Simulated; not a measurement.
According to PBE in a plane-wave PAW code, C in the graphite structure (P6_3/mmc) relaxes to a = 2.466 Å, c = 8.641 Å. C on 2b has 3 nearest neighbours from 1.42 Å (trigonal planar); C on 2c has 3 nearest neighbours from 1.42 Å (trigonal planar).

Electronic character: no gap, with almost no states at the Fermi level (zero-gap or semimetallic).

Measured, for comparison: c (Å) 6.670 [0 K or low temperature; as given in Kristian Berland, Øyvind Borck, Per Hyldgaard, Computer Physics Communications (2010), arXiv:1007.3305] against 8.641 (so far off that another phase or state, or a fault of the measured value, is possible). The calculation is for a static lattice.

The PBE relaxation kept the symmetry of its start. The volume lies over 15 % above that of the usual cell of this phase: another minimum, or an error of the functional. A crystal of weakly bound layers computed without a dispersion correction: the cell and the soft elastic constants depend strongly on that.

Potentials: the earlier of the program's two PAW sets.
